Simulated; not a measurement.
With DFT-LDA with PAW potentials, KTaO3 in the cubic perovskite structure (Pm-3m) relaxes to a = 3.952 Å. K has 12 nearest neighbours from 2.79 Å (cuboctahedral); Ta has 6 nearest neighbours from 1.98 Å (octahedral). Against the elements it lies at -2.85 eV/atom, with no fitted shifts.

The Kohn–Sham gap is 2.13 eV (indirect). The valence maximum lies at R and the conduction minimum at Γ.

An equation-of-state fit gives a bulk modulus of 218 GPa. The relaxed-ion elastic constants in GPa are C11 = 490, C12 = 82.1, C44 = 101. The elastic constants imply a Debye temperature near 617 K. Perturbation theory gives ε∞ = 5.45. Letting the ions move raises it to ε0 = 202. Born charges are K +1.15, Ta +8.73, O -3.29 e. The phonon dispersion is stable (no imaginary branch). Without the LO–TO term the highest mode at Γ lies at 553 cm⁻¹.

Measured, for comparison: gap (eV) 3.64 [indirect; temperature not stated; as given in Burak Himmetoglu, Anderson Janotti, Journal of Physics Condensed Matter (2016), arXiv:1601.06205] against 2.13 (no spin–orbit coupling); B₀ (GPa) 220 [temperature not stated; as given in S. Tinte, M. G. Stachiotti, C. O. Rodriguez et al., Physical review. B, Condensed matter (1998), arXiv:cond-mat/9809379] against 218; ε∞ 4.59 [room temperature; 300 K; as given in Yoshimasa Fujii, Tunetaro Sakudo, Journal of the Physical Society of Japan (1976), doi:10.1143/jpsj.41.888] against 5.45. The calculation is for a static lattice.

The LDA relaxation kept the symmetry of its start. No spin polarisation was allowed. The references are the lowest solids computed at this level, not always the standard phases (solids in place of the gases). Scalar-relativistic: spin–orbit coupling is off unless named, which matters more the heavier the elements.

Potentials: the later of the program's two PAW sets.
